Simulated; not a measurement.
Results of PBE-D3(BJ) (plane waves, PAW) for 1T (CdI2-type) ZrS2.

Settings: plane-wave cutoff 500 eV, 12×12×8 k mesh (along the axes of the cell as run), Fermi–Dirac smearing 0.05 eV, scalar-relativistic PAW data made under PBE.

Cell (relaxed at this level):

ZrS$_{2}$ is taken in the trigonal space group P-3m1 (No. 164), the CdI2 type structure, Pearson symbol hP3. Cell: a = 3.635 Å, b = 3.635 Å, c = 5.720 Å, α = 90.00°, β = 90.00°, γ = 120.00°. Zr on 1a is surrounded by 6 S at 2.557 Å (octahedral). S on 2d sees 3 Zr at 2.557 Å (trigonal pyramidal). (Neighbours: up to the widest gap in distance over summed covalent radii, below 1.35, at either atom; cation-cation and far metal-metal contacts left out.)

Problem. Estimate the band gap that the calculation returns.

Solution. 
- band gap: 0.66 eV (on the SCF k mesh)

Measured, for comparison: band gap 1.7 eV (temperature not stated, not corrected to a static lattice, fundamental, indirect, our sources range from 1.68 to 1.78; as tabulated in Rybak et al. (2022), arXiv:2210.12074).

Spin–orbit coupling is not included.

It cost about 40 core-seconds (a rough figure) of CPU time.
